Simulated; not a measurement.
hcp Sc, treated with PBE (plane waves, PAW).

Numerical settings: plane-wave cutoff 520 eV, 24×24×12 k mesh (along the axes of the cell as run), Fermi–Dirac smearing of 0.0225 eV, scalar-relativistic PAW data made under PBE.

Computed at the level's own relaxed cell.

```
CELL_PARAMETERS angstrom
      3.31964     0.00000     0.00000
     -1.65982     2.87489     0.00000
      0.00000     0.00000     5.16534
ATOMIC_POSITIONS crystal
  Sc 0.66667 0.33333 0.75000
  Sc 0.33333 0.66667 0.25000
```

Problem. Give the elastic tensor (Voigt notation, GPa, ions relaxed, in the Cartesian axes of the cell as printed).

Solution. 
```
  100.8    37.7    27.4     0.0     0.0     0.0
   37.7   100.8    27.4     0.0     0.0     0.0
   27.4    27.4   102.7     0.0     0.0     0.0
    0.0     0.0     0.0    29.6     0.0     0.0
    0.0     0.0     0.0     0.0    29.6     0.0
    0.0     0.0     0.0     0.0     0.0    31.5
```

Measured, for comparison: elastic constant C11 99 GPa, elastic constant C44 28 GPa, elastic constant C33 107 GPa (temperature not stated, not corrected to a static lattice; as tabulated in Mehl and Papaconstantopoulos (1996), arXiv:mtrl-th/9602003). Computed less measured: elastic constant C11 about +2 %, elastic constant C44 +6 %, elastic constant C33 about -4 %. A static lattice is as a rule a little smaller and stiffer than an uncorrected measurement, which can account for part of this in the elastic constant C11, elastic constant C44.

Computed values are for the static lattice.

The program is a first-principles code.
